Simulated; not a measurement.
# H₂O₂ (singlet): correlated methods under varied settings

Aim: run H₂O₂ (singlet) at one geometry under a spread of methods and options, and see what each costs and gives.

The runs use an electronic-structure code, Gaussian basis; the settings change from run to run.

21 further runs of the same task are left out: 7 that didn't finish, 14 set aside as unsound or not needed.

## (1) What is computed

The geometry is a PBE0/def2-TZVP stationary point (not a proven minimum) of the parent state, kept for this charge and spin.

4 atoms, charge 0, spin multiplicity 1.

Atoms are counted from 1 here; the program's logs count them from 0.

Bond lengths: O1–H3 0.969 Å, O2–H4 0.969 Å.

## (2) NEVPT2(2,5)/cc-pVDZ

in.yaml reads:

```yaml
crystal:
  periodic: [false, false, false]
  atoms:
    - {symbol: O, position_ang: [0.000000, -0.114833, 0.934723]}
    - {symbol: O, position_ang: [0.000000, 0.114833, -0.934723]}
    - {symbol: H, position_ang: [0.000000, 0.851694, 1.008223]}
    - {symbol: H, position_ang: [0.000000, -0.851694, -1.008223]}
basis:
  gaussian: {orbitals: cc-pVDZ}
correlation: {method: sc_nevpt2, electrons: valence, active_space: {window: {electrons: 2, orbitals: 5}}}
scf: {lower_state_search: off}
```

Run with:

```console
$ dft run in.yaml --threads 1 --pin off --events-out ev --progress --plain --max-ram 2393MiB
```

The log of the run:

```text
Functional definition: HF
  name "HF"
  cite "Fock, Z. Phys. 61, 126 (1930) doi:10.1007/BF01340294"
  parent pbe
  exchange = exact_x
  correlation = 0
these checks for a lower state are left out or cut short: stability, starts, cluster_reference, orbital_swaps, neighbouring_geometries, increment
351 factors; integrals over basis functions are off by at most 1.5e-3 eV
mean field evaluation 1: about -4100.2617 eV, gradient 1.9e1 eV
mean field evaluation 2: about -4100.2635 eV, gradient 1.9e1 eV
mean field evaluation 4: about -4101.0195 eV, gradient 1.6e0 eV
mean field evaluation 8: about -4101.0275 eV, gradient 2.6e-4 eV
mean field -4101.02749783 eV, -150.7099807692 hartree, gradient 1.5e-6 eV, S^2 0.000000; 0 other end points of the search recorded, 0 dependent functions left out
reference -4101.02749783 eV, -150.7099807692 hartree; 9, 9 occupied and 29, 29 virtual orbitals, 351 factors
state -4103.81391104 eV, -150.8123795657 hartree
state -4103.81391104 eV, -150.8123795657 hartree; corrected -4112.52424406 eV, -151.1324784000 hartree
Total energy: -4112.52424406 eV, -151.1324784000 hartree
Checks for a lower state left out: stability, starts, cluster_reference, orbital_swaps, neighbouring_geometries, increment
```

It took 0.42 s on 1 thread of Arm Neoverse V2, shared host.

From the report: 13 determinants; active occupations 1.69, 0.31, 0.00, 0.00, 0.00.

## (3) BCCD(T) on RHF/cc-pVDZ

in.yaml: that of step 2 with these lines changed.

```diff
@@ -9,3 +9,4 @@
   gaussian: {orbitals: cc-pVDZ}
-correlation: {method: sc_nevpt2, electrons: valence, active_space: {window: {electrons: 2, orbitals: 5}}}
-scf: {lower_state_search: off}
+magnetization: {spin_polarized: false}
+correlation: {method: bccd_t, electrons: outside_noble_gas}
+accuracy: high
```

Launched as before.

The log of the run:

```text
Functional definition: HF
  name "HF"
  cite "Fock, Z. Phys. 61, 126 (1930) doi:10.1007/BF01340294"
  parent pbe
  exchange = exact_x
  correlation = 0
756 factors; integrals over basis functions are off by at most 2.7e-9 eV
mean field evaluation 1: about -4100.2617 eV, gradient 1.9e1 eV
mean field evaluation 2: about -4100.2636 eV, gradient 1.9e1 eV
mean field evaluation 4: about -4101.0195 eV, gradient 1.6e0 eV
mean field evaluation 8: about -4101.0276 eV, gradient 2.5e-4 eV
mean field evaluation 16: about -4101.0173 eV, gradient 1.6e0 eV
mean field -4101.02759215 eV, -150.7099842351 hartree, gradient 2.5e-8 eV, S^2 0.000000; 0 other end points of the search recorded, 0 dependent functions left out; unrestricted orbitals would lower it
mean field evaluation 32: about -4103.0112 eV, gradient 6.6e-3 eV
unrestricted determinant -4103.01116179 eV, -150.7828790750 hartree, S^2 0.8189
2 core orbitals not correlated: weight in the atoms' cores, before any rotation towards them, 1.000 or more for the frozen orbitals, at most 0.000 for the correlated occupied ones
reference -4101.02759215 eV, -150.7099842351 hartree; 7, 7 occupied and 29, 29 virtual orbitals, 756 factors
second order -11.46031699 eV of doubles, -0.00000000 eV of singles
cycle   1  -11.22959577 eV  change   -4.2e-1 eV  update   8.6e-2
cycle   2  -11.68944031 eV  change   -4.6e-1 eV  update   4.2e-2
cycle   3  -11.82009319 eV  change   -1.3e-1 eV  update   2.0e-2
cycle   4  -11.83287902 eV  change   -1.3e-2 eV  update   5.9e-3
cycle   5  -11.83875946 eV  change   -5.9e-3 eV  update   2.2e-3
cycle   6  -11.83768926 eV  change    1.1e-3 eV  update   1.2e-3
cycle   7  -11.83771911 eV  change   -3.0e-5 eV  update   5.7e-4
cycle   8  -11.83752395 eV  change    2.0e-4 eV  update   2.1e-4
cycle   9  -11.83755843 eV  change   -3.4e-5 eV  update   1.1e-4
cycle  10  -11.83764988 eV  change   -9.1e-5 eV  update   6.5e-5
cycle  11  -11.83759302 eV  change    5.7e-5 eV  update   3.3e-5
cycle  12  -11.83761597 eV  change   -2.3e-5 eV  update   1.1e-5
cycle  13  -11.83760982 eV  change    6.2e-6 eV  update   2.7e-6
cycle  14  -11.83761319 eV  change   -3.4e-6 eV  update   7.6e-7
cycle  15  -11.83761351 eV  change   -3.2e-7 eV  update   2.3e-7
cycle  16  -11.83761356 eV  change   -4.9e-8 eV  update   8.5e-8
cycle  17  -11.83761332 eV  change    2.4e-7 eV  update   4.1e-8
cycle  18  -11.83761341 eV  change   -9.2e-8 eV  update   2.6e-8
cycle  19  -11.83761177 eV  change    1.6e-6 eV  update   2.8e-7
cycle  20  -11.83761163 eV  change    1.4e-7 eV  update   1.2e-7
cycle  21  -11.83761117 eV  change    4.6e-7 eV  update   5.0e-8
cycle  22  -11.83761116 eV  change    1.3e-8 eV  update   1.6e-8
cycle  23  -11.83761117 eV  change   -1.1e-8 eV  update   9.5e-9
cycle  24  -11.83761116 eV  change    4.2e-9 eV  update   5.3e-9
cycle  25  -11.83761116 eV  change   4.7e-10 eV  update   3.0e-9
cycle  26  -11.83761116 eV  change    2.5e-9 eV  update   1.3e-9
cycle  27  -11.83761116 eV  change   6.0e-10 eV  update  4.5e-10
perturbative correction -0.51187096 eV, -0.0188109106 hartree
WARN: these amplitudes may be one of several solutions (largest doubles amplitude 0.28, level shift 2.42 eV)
Total energy: -4113.37707426 eV, -151.1638193320 hartree
```

Run time: 0.93 s. Hardware: 1 thread of Arm Neoverse V2, shared host.

From the report: correlation -12.3495 eV; largest double amplitude 0.28. The report flags that the cluster equations may have other roots.

## (4) MP2 on RHF/6-31G*

in.yaml: that of step 3 with these lines changed.

```diff
@@ -8,5 +8,6 @@
 basis:
-  gaussian: {orbitals: cc-pVDZ}
+  gaussian: {orbitals: "6-31G*"}
 magnetization: {spin_polarized: false}
-correlation: {method: bccd_t, electrons: outside_noble_gas}
-accuracy: high
+hamiltonian: {pseudopotentials: {relativity: scalar}}
+correlation: {method: mp2, electrons: all}
+output: {forces: true}
```

The command is unchanged.

The log of the run:

```text
Functional definition: HF
  name "HF"
  cite "Fock, Z. Phys. 61, 126 (1930) doi:10.1007/BF01340294"
  parent pbe
  exchange = exact_x
  correlation = 0
318 factors; integrals over basis functions are off by at most 7.1e-4 eV
mean field evaluation 1: about -4102.2435 eV, gradient 1.9e1 eV
mean field evaluation 2: about -4102.2459 eV, gradient 1.9e1 eV
mean field evaluation 4: about -4103.0263 eV, gradient 1.6e0 eV
mean field evaluation 8: about -4103.0344 eV, gradient 2.6e-4 eV
mean field -4103.03440446 eV, -150.7837332272 hartree, gradient 1.7e-6 eV, S^2 0.000000; 0 other end points of the search recorded, 0 dependent functions left out; unrestricted orbitals would lower it
mean field evaluation 16: about -4104.9388 eV, gradient 3.9e0 eV
unrestricted determinant -4105.02496907 eV, -150.8568851276 hartree, S^2 0.8205
reference -4103.03440446 eV, -150.7837332272 hartree; 9, 9 occupied and 25, 25 virtual orbitals, 318 factors
second order -11.14180711 eV of doubles, -0.00000000 eV of singles
the calculation of the forces begins
Total energy: -4114.17621157 eV, -151.1931870864 hartree
Relativity: scalar
Atom 0 at     0.000000    -0.114833     0.934723 Å, force     0.000000    -0.362016    -3.445383 eV/Å
Atom 1 at     0.000000     0.114833    -0.934723 Å, force     0.000000     0.362016     3.445383 eV/Å
Atom 2 at     0.000000     0.851694     1.008223 Å, force    -0.000000     0.760738     0.038706 eV/Å
Atom 3 at     0.000000    -0.851694    -1.008223 Å, force     0.000000    -0.760738    -0.038706 eV/Å
Dipole moment:    -0.000000     0.000000    -0.000000 e Å
```

Run time: 0.21 s. Hardware: 1 thread of Arm Neoverse V2, shared host.

## (5) CCSD(T) on RHF/def2-mTZVP

in.yaml: that of step 4 with these lines changed.

```diff
@@ -8,6 +8,4 @@
 basis:
-  gaussian: {orbitals: "6-31G*"}
+  gaussian: {orbitals: def2-mTZVP, point_charges: [{charge: 0.50, position_ang: [3.115, -0.526, 0.820]}]}
 magnetization: {spin_polarized: false}
-hamiltonian: {pseudopotentials: {relativity: scalar}}
-correlation: {method: mp2, electrons: all}
-output: {forces: true}
+correlation: {method: ccsd_t, electrons: all}
```

Launched as before.

The log of the run:

```text
Functional definition: HF
  name "HF"
  cite "Fock, Z. Phys. 61, 126 (1930) doi:10.1007/BF01340294"
  parent pbe
  exchange = exact_x
  correlation = 0
494 factors; integrals over basis functions are off by at most 1.2e-3 eV
mean field evaluation 1: about -4101.4916 eV, gradient 2.0e1 eV
mean field evaluation 2: about -4101.4933 eV, gradient 2.0e1 eV
mean field evaluation 4: about -4102.3265 eV, gradient 2.5e0 eV
mean field evaluation 8: about -4102.3417 eV, gradient 1.1e-1 eV
mean field evaluation 16: about -4102.3352 eV, gradient 1.5e0 eV
mean field -4102.34187618 eV, -150.7582832823 hartree, gradient 2.4e-6 eV, S^2 0.000000; 0 other end points of the search recorded, 0 dependent functions left out; unrestricted orbitals would lower it
unrestricted determinant -4104.35382525 eV, -150.8322210471 hartree, S^2 0.8261
reference -4102.34187618 eV, -150.7582832823 hartree; 9, 9 occupied and 45, 45 virtual orbitals, 494 factors
second order -13.13235019 eV of doubles, -0.00000000 eV of singles
cycle   1  -12.60272642 eV  change    3.3e-2 eV  update   9.9e-2
cycle   2  -13.12524433 eV  change   -5.2e-1 eV  update   4.4e-2
cycle   3  -13.30589359 eV  change   -1.8e-1 eV  update   2.2e-2
cycle   4  -13.32072798 eV  change   -1.5e-2 eV  update   6.2e-3
cycle   5  -13.32712630 eV  change   -6.4e-3 eV  update   2.6e-3
cycle   6  -13.32754708 eV  change   -4.2e-4 eV  update   1.2e-3
cycle   7  -13.32779133 eV  change   -2.4e-4 eV  update   6.7e-4
cycle   8  -13.32785615 eV  change   -6.5e-5 eV  update   3.2e-4
cycle   9  -13.32749960 eV  change    3.6e-4 eV  update   1.2e-4
cycle  10  -13.32755313 eV  change   -5.4e-5 eV  update   7.1e-5
cycle  11  -13.32761981 eV  change   -6.7e-5 eV  update   4.2e-5
cycle  12  -13.32757682 eV  change    4.3e-5 eV  update   2.0e-5
cycle  13  -13.32759352 eV  change   -1.7e-5 eV  update   1.1e-5
perturbative correction -0.63556518 eV, -0.0233565896 hartree
WARN: these amplitudes may be one of several solutions (largest doubles amplitude 0.26, level shift 1.63 eV)
Total energy: -4116.30503487 eV, -151.2714198999 hartree
```

It took 1.1 s on 1 thread of Arm Neoverse V2, shared host.

From the report: correlation -13.9632 eV; T1 0.017; largest double amplitude 0.26. The report flags that the cluster equations may have other roots.

## (6) HF/cc-pVDZ

in.yaml: that of step 5 with these lines changed.

```diff
@@ -8,4 +8,5 @@
 basis:
-  gaussian: {orbitals: def2-mTZVP, point_charges: [{charge: 0.50, position_ang: [3.115, -0.526, 0.820]}]}
+  gaussian: {orbitals: cc-pVDZ}
 magnetization: {spin_polarized: false}
-correlation: {method: ccsd_t, electrons: all}
+hamiltonian: {xc: hf}
+output: {forces: true, orbitals: {seedname: orbitals}}
```

Launched as before.

The log of the run:

```text
Functional definition: HF
  name "HF"
  cite "Fock, Z. Phys. 61, 126 (1930) doi:10.1007/BF01340294"
  parent pbe
  exchange = exact_x
  correlation = 0
351 factors; integrals over basis functions are off by at most 1.5e-3 eV
mean field evaluation 1: about -4100.2617 eV, gradient 1.9e1 eV
mean field evaluation 2: about -4100.2635 eV, gradient 1.9e1 eV
mean field evaluation 4: about -4101.0195 eV, gradient 1.6e0 eV
mean field evaluation 8: about -4101.0275 eV, gradient 2.6e-4 eV
mean field -4101.02749783 eV, -150.7099807692 hartree, gradient 1.6e-5 eV, S^2 0.000000; 0 other end points of the search recorded, 0 dependent functions left out
the calculation of the forces begins
reference -4101.02749783 eV, -150.7099807692 hartree; 9, 9 occupied and 29, 29 virtual orbitals, 351 factors
Total energy: -4101.02749783 eV, -150.7099807692 hartree
Atom 0 at     0.000000    -0.114833     0.934723 Å, force    -0.000000     1.832087    -5.563417 eV/Å
Atom 1 at     0.000000     0.114833    -0.934723 Å, force    -0.000000    -1.832087     5.563417 eV/Å
Atom 2 at     0.000000     0.851694     1.008223 Å, force     0.000000    -0.906035     0.188032 eV/Å
Atom 3 at     0.000000    -0.851694    -1.008223 Å, force     0.000000     0.906035    -0.188032 eV/Å
Dipole moment:     0.000000     0.000000    -0.000000 e Å
```

It took 0.12 s on 1 thread of Arm Neoverse V2, shared host.

## (7) BCCD(T) on RHF/STO-3G

in.yaml: that of step 6 with these lines changed.

```diff
@@ -8,5 +8,7 @@
 basis:
-  gaussian: {orbitals: cc-pVDZ}
+  gaussian: {orbitals: STO-3G}
 magnetization: {spin_polarized: false}
-hamiltonian: {xc: hf}
-output: {forces: true, orbitals: {seedname: orbitals}}
+correlation: {method: bccd_t, electrons: valence}
+accuracy: high
+scf: {lower_state_search: off}
+output: {forces: true}
```

The command is unchanged.

The log of the run:

```text
Functional definition: HF
  name "HF"
  cite "Fock, Z. Phys. 61, 126 (1930) doi:10.1007/BF01340294"
  parent pbe
  exchange = exact_x
  correlation = 0
these checks for a lower state are left out or cut short: starts, cluster_reference, orbital_swaps, neighbouring_geometries, increment
184 factors; integrals over basis functions are off by at most 4.3e-8 eV
mean field evaluation 1: about -4043.5652 eV, gradient 1.2e1 eV
mean field evaluation 2: about -4043.6314 eV, gradient 1.2e1 eV
mean field evaluation 4: about -4044.2320 eV, gradient 2.9e-1 eV
mean field evaluation 8: about -4044.2320 eV, gradient 7.5e-7 eV
mean field -4044.23198236 eV, -148.6227840729 hartree, gradient 7.1e-8 eV, S^2 0.000000; 0 other end points of the search recorded, 0 dependent functions left out; unrestricted orbitals would lower it
2 core orbitals not correlated: weight in the atoms' cores, before any rotation towards them, 1.000 or more for the frozen orbitals, at most 0.000 for the correlated occupied ones
reference -4044.23198236 eV, -148.6227840729 hartree; 7, 7 occupied and 3, 3 virtual orbitals, 184 factors
second order -3.83241804 eV of doubles, -0.00000000 eV of singles
cycle   1  -3.89331534 eV  change    -1.2e0 eV  update   1.1e-1
cycle   2  -4.45286081 eV  change   -5.6e-1 eV  update   6.6e-2
cycle   3  -5.25423604 eV  change   -8.0e-1 eV  update   4.3e-2
cycle   4  -5.23897517 eV  change    1.5e-2 eV  update   6.7e-3
cycle   5  -5.28621421 eV  change   -4.7e-2 eV  update   2.8e-3
cycle   6  -5.24595234 eV  change    4.0e-2 eV  update   1.9e-3
cycle   7  -5.26282340 eV  change   -1.7e-2 eV  update   1.1e-3
cycle   8  -5.25663800 eV  change    6.2e-3 eV  update   5.5e-4
cycle   9  -5.25864491 eV  change   -2.0e-3 eV  update   4.4e-4
cycle  10  -5.26381308 eV  change   -5.2e-3 eV  update   2.4e-4
cycle  11  -5.26088301 eV  change    2.9e-3 eV  update   2.4e-4
cycle  12  -5.25995244 eV  change    9.3e-4 eV  update   7.9e-5
cycle  13  -5.25997295 eV  change   -2.1e-5 eV  update   1.2e-5
cycle  14  -5.25998421 eV  change   -1.1e-5 eV  update   5.4e-6
cycle  15  -5.25998747 eV  change   -3.3e-6 eV  update   1.0e-6
cycle  16  -5.25998458 eV  change    2.9e-6 eV  update   3.3e-7
cycle  17  -5.25998393 eV  change    6.4e-7 eV  update   1.3e-7
cycle  18  -5.25998524 eV  change   -1.3e-6 eV  update   1.1e-7
cycle  19  -5.25998504 eV  change    2.1e-7 eV  update   3.2e-8
cycle  20  -5.25998350 eV  change    1.5e-6 eV  update   1.9e-7
cycle  21  -5.25998187 eV  change    1.6e-6 eV  update   1.1e-7
cycle  22  -5.25998177 eV  change    1.0e-7 eV  update   2.2e-8
cycle  23  -5.25998177 eV  change   -2.9e-9 eV  update   1.9e-8
cycle  24  -5.25998179 eV  change   -1.5e-8 eV  update   1.4e-8
cycle  25  -5.25998181 eV  change   -2.3e-8 eV  update   5.3e-9
cycle  26  -5.25998181 eV  change   -3.5e-9 eV  update   1.8e-9
cycle  27  -5.25998181 eV  change    2.7e-9 eV  update  4.9e-10
cycle  28  -5.25998181 eV  change   5.0e-10 eV  update  2.1e-10
perturbative correction -0.01316101 eV, -0.0004836583 hartree
WARN: these amplitudes may be one of several solutions (largest doubles amplitude 0.44, level shift 8.12 eV)
the calculation of the forces begins
Total energy: -4049.50512518 eV, -148.8165684974 hartree
Atom 0 at     0.000000    -0.114833     0.934723 Å, force    -0.000000    -3.501913    -4.043245 eV/Å
Atom 1 at     0.000000     0.114833    -0.934723 Å, force    -0.000000     3.501913     4.043245 eV/Å
Atom 2 at     0.000000     0.851694     1.008223 Å, force     0.000000     4.311904     0.715920 eV/Å
Atom 3 at     0.000000    -0.851694    -1.008223 Å, force     0.000000    -4.311904    -0.715920 eV/Å
Dipole moment:    -0.000000     0.000000    -0.000000 e Å
Checks for a lower state left out: starts, cluster_reference, orbital_swaps, neighbouring_geometries, increment
```

It took 0.21 s on 1 thread of Arm Neoverse V2, shared host.

From the report: correlation -5.2731 eV; largest double amplitude 0.44. The report flags that the cluster equations may have other roots.

## (8) BCCD(T)/6-31++G**

in.yaml: that of step 7 with these lines changed.

```diff
@@ -8,7 +8,6 @@
 basis:
-  gaussian: {orbitals: STO-3G}
+  gaussian: {orbitals: "6-31++G**"}
 magnetization: {spin_polarized: false}
-correlation: {method: bccd_t, electrons: valence}
-accuracy: high
-scf: {lower_state_search: off}
+hamiltonian: {xc: {name: PBE0}}
+correlation: {method: bccd_t, electrons: outside_noble_gas}
 output: {forces: true}
```

Same command.

The log of the run:

```text
Functional definition: PBE0
  name "PBE0"
  cite "Adamo & Barone, J. Chem. Phys. 110, 6158 (1999) doi:10.1063/1.478522"
  cite "Perdew, Burke & Ernzerhof, Phys. Rev. Lett. 77, 3865 (1996) doi:10.1103/PhysRevLett.77.3865"
  parent pbe
  parameter a = 0.25
  parameter kappa = 0.804
  parameter beta = 0.06672455060314922
  exchange = (1 - a)*pbe_x(kappa = kappa, mu = beta*pi^2/3) + a*exact_x
  correlation = pbe_c(beta = beta)
448 factors; integrals over basis functions are off by at most 8.1e-4 eV
mean field evaluation 1: about -4116.4666 eV, gradient 3.2e1 eV
mean field evaluation 2: about -4116.4633 eV, gradient 3.2e1 eV
mean field evaluation 4: about -4118.2639 eV, gradient 1.0e0 eV
mean field evaluation 8: about -4118.2652 eV, gradient 2.5e-3 eV
mean field -4118.26521514 eV, -151.3434551960 hartree, gradient 5.7e-6 eV, S^2 0.000000; 0 other end points of the search recorded, 0 dependent functions left out; unrestricted orbitals would lower it
mean field evaluation 16: about -4101.3811 eV, gradient 1.1e1 eV
unrestricted determinant -4102.90843618 eV, -150.7791039783 hartree, S^2 0.8229
2 core orbitals not correlated: weight in the atoms' cores, before any rotation towards them, 1.000 or more for the frozen orbitals, at most 0.000 for the correlated occupied ones
reference -4100.58226445 eV, -150.6936187439 hartree; 7, 7 occupied and 41, 41 virtual orbitals, 448 factors
second order -12.26422528 eV of doubles, -0.25744416 eV of singles
cycle   1  -11.46724993 eV  change    6.5e-1 eV  update   1.0e-1
cycle   2  -11.92752772 eV  change   -4.6e-1 eV  update   4.4e-2
cycle   3  -12.12294959 eV  change   -2.0e-1 eV  update   2.2e-2
cycle   4  -12.13325560 eV  change   -1.0e-2 eV  update   5.3e-3
cycle   5  -12.13784416 eV  change   -4.6e-3 eV  update   2.1e-3
cycle   6  -12.13750775 eV  change    3.4e-4 eV  update   9.3e-4
cycle   7  -12.13772125 eV  change   -2.1e-4 eV  update   5.1e-4
cycle   8  -12.13797555 eV  change   -2.5e-4 eV  update   2.4e-4
cycle   9  -12.13765361 eV  change    3.2e-4 eV  update   1.0e-4
cycle  10  -12.13769968 eV  change   -4.6e-5 eV  update   5.1e-5
cycle  11  -12.13772798 eV  change   -2.8e-5 eV  update   2.5e-5
cycle  12  -12.13771268 eV  change    1.5e-5 eV  update   9.6e-6
cycle  13  -12.13772162 eV  change   -8.9e-6 eV  update   3.4e-6
cycle  14  -12.13771703 eV  change    4.6e-6 eV  update   9.9e-7
perturbative correction -0.54307917 eV, -0.0199577913 hartree
WARN: these amplitudes may be one of several solutions (largest doubles amplitude 0.25, level shift 1.17 eV)
the calculation of the forces begins
Total energy: -4113.26306064 eV, -151.1596294088 hartree
Atom 0 at     0.000000    -0.114833     0.934723 Å, force    -0.000000     0.152154    -2.463054 eV/Å
Atom 1 at     0.000000     0.114833    -0.934723 Å, force     0.000000    -0.152154     2.463054 eV/Å
Atom 2 at     0.000000     0.851694     1.008223 Å, force    -0.000000     0.283233     0.170182 eV/Å
Atom 3 at     0.000000    -0.851694    -1.008223 Å, force    -0.000000    -0.283232    -0.170183 eV/Å
Dipole moment:    -0.000000    -0.000000     0.000000 e Å
```

Run time: 3.2 s. Hardware: 1 thread of Arm Neoverse V2, shared host.

From the report: correlation -12.6808 eV; largest double amplitude 0.25. The report flags that the cluster equations may have other roots.

[end of part 1 of 2]
